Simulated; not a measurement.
Property card for NbB2

NbB2:
```cif
data_B2Nb
_chemical_formula_sum 'Nb1 B2'
_space_group_name_H-M_alt 'P 1'
_space_group_IT_number 1
_cell_length_a 3.10094
_cell_length_b 3.10094
_cell_length_c 3.32582
_cell_angle_alpha 90.000
_cell_angle_beta 90.000
_cell_angle_gamma 120.000
loop_
_space_group_symop_operation_xyz
  'x, y, z'
loop_
_atom_site_label
_atom_site_type_symbol
_atom_site_fract_x
_atom_site_fract_y
_atom_site_fract_z
_atom_site_occupancy
Nb1 Nb 0.00000 0.00000 0.00000 1
B1 B 0.33333 0.66667 0.50000 1
B2 B 0.66667 0.33333 0.50000 1
```

Space group P6/mmm (No. 191); conventional cell a = b = 3.101 Å, c = 3.326 Å, α = β = 90.00°, γ = 120.00°.

Method: plane-wave PAW r²SCAN. Geometry: relaxed at this level of theory. Other levels are named where they apply.

### Cell and energy

| Property | Result |
|---|---|
| Volume per atom | 9.23 Å³ |
| Density | 6.87 g/cm³ |
| Formation energy from the elements (no fitted shifts) | -0.75 eV/atom |

### Electronic structure

| Item | Value |
|---|---|
| Electronic character | metallic (no gap) |
| Density of states at the Fermi level | 0.34 states/eV per atom (mean over ±0.08 eV) |

Measured values beside these (the calculation is for a static lattice, so differences also hold thermal and zero-point effects unless the basis says static lattice):

```tsv
quantity	measured	r²SCAN	basis and source
ΔH_f (eV/atom)	-0.62	-0.75	room temperature; 298 K; as given in Amanda Wang, Ryan Kingsbury, Matthew McDermott et al., Scientific Reports (2021), doi:10.1038/s41598-021-94550-5
```

The workflow started from a Materials Project entry (that database holds measured and hypothetical structures alike); the Crystallography Open Database files this formula in space group No. 191, but the cells were not matched. Whether it is the stable phase at ambient conditions was not checked. The cell was relaxed with r²SCAN under the symmetry of its start; whether a distortion lowers the energy is not shown. The run is not spin-polarised. The references are the lowest solids computed at this level, not always the standard phases. Scalar-relativistic: spin–orbit coupling is off unless named, which matters more the heavier the elements.

Potentials: the later of the program's two PAW sets.
